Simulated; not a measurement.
Relaxed-ion elastic tensor of InAs (zinc blende, F-43m) in GPa (Voigt order), LDA (plane waves, PAW); density 5.76 g/cm³, 27.35 Å³ per atom.

```
      1     2     3     4     5     6
-  ----  ----  ----  ----  ----  ----
1  84.4  47.9  47.9   0.0   0.0   0.0
2  47.9  84.4  47.9   0.0   0.0   0.0
3  47.9  47.9  84.4   0.0   0.0   0.0
4   0.0   0.0   0.0  37.9   0.0   0.0
5   0.0   0.0   0.0   0.0  37.9   0.0
6   0.0   0.0   0.0   0.0   0.0  37.9
```

Problem. Is the crystal mechanically stable?

Solution. Yes: the smallest eigenvalue of C is 36.5 GPa.

Problem. Work out the Voigt, Reuss and Hill averages.

Solution. K_V = 60.1, K_R = 60.1, K_H = 60.1; G_V = 30.0, G_R = 26.5, G_H = 28.3 GPa.

Problem. Give Young's modulus, Poisson's ratio, Pugh's ratio and the universal anisotropy index.

Solution. E = 9KG/(3K + G) = 73.3 GPa; ν = 0.30; K/G = 2.13 (ductile by the Pugh limit of 1.75); A_U = 5G_V/G_R + K_V/K_R − 6 = 0.67.

Problem. Estimate the sound speeds and the Debye temperature.

Solution. v_l = √((K + 4G/3)/ρ) = 4120 m/s, v_t = √(G/ρ) = 2220 m/s, mean 2470 m/s; Θ = (h/k)(3n/4πV)^(1/3) v_m = 244 K.

Problem. Give the Zener ratio and Young's modulus along [100], [110] and [111].

Solution. A = 2C44/(C11 − C12) = 2.07; 1/E = S11 − 2(S11 − S12 − S44/2)Γ with Γ = 0, 1/4, 1/3 gives 49.7, 76.8, 93.9 GPa.

The LDA relaxation kept the symmetry of its start; of distortions, only those at the zone centre were tested. The measured gap is 0.44 eV (E0, Γ; static lattice; as given in arXiv:2302.06325), which this level misses. As this level gives no gap, shear constants depend on the k-mesh and smearing (Fermi–Dirac, 0.1 eV here).

Potentials: the later of the program's two PAW sets.
